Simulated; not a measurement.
2H MoSe2

Method: r²SCAN (plane waves, PAW).

Settings: plane-wave cutoff 500 eV, 12×12×4 k mesh (along the axes of the cell as run), gaussian smearing 0.02 eV, scalar-relativistic PAW data made under PBE.

Cell (relaxed at this level):

```yaml
crystal:
  lattice:
    - [1.66017, -2.87550, 0.00000]
    - [1.66017, 2.87550, 0.00000]
    - [0.00000, 0.00000, 13.64234]
  atoms:
    - { symbol: Mo, position: [0.33333, 0.66667, 0.25000] }
    - { symbol: Mo, position: [0.66667, 0.33333, 0.75000] }
    - { symbol: Se, position: [0.33333, 0.66667, 0.62877] }
    - { symbol: Se, position: [0.66667, 0.33333, 0.12877] }
    - { symbol: Se, position: [0.66667, 0.33333, 0.37123] }
    - { symbol: Se, position: [0.33333, 0.66667, 0.87123] }
```

```json
{
 "equilibrium_volume_per_atom": "21.71 Å³/atom",
 "equilibrium_lattice_constant_a": "3.320 Å",
 "lattice_parameter_c": "13.642 Å"
}
```

Measured, for comparison: lattice constant a 3.289 Å, lattice parameter c 12.927 Å (300 K, no zero-point or thermal correction; as tabulated in arXiv:1605.07067). Computed (rounded) less measured: lattice constant a +0.9 %, lattice parameter c +5.5 %.

Note: the cell comes from a level without a dispersion term, which matters for the spacing of layers, chains or molecules; the cell has widely spaced layers and the level no dispersion term, so their spacing and the moduli can rest on weak binding.

Computed values are for the static lattice.

It cost roughly 6 core-minutes of CPU time.
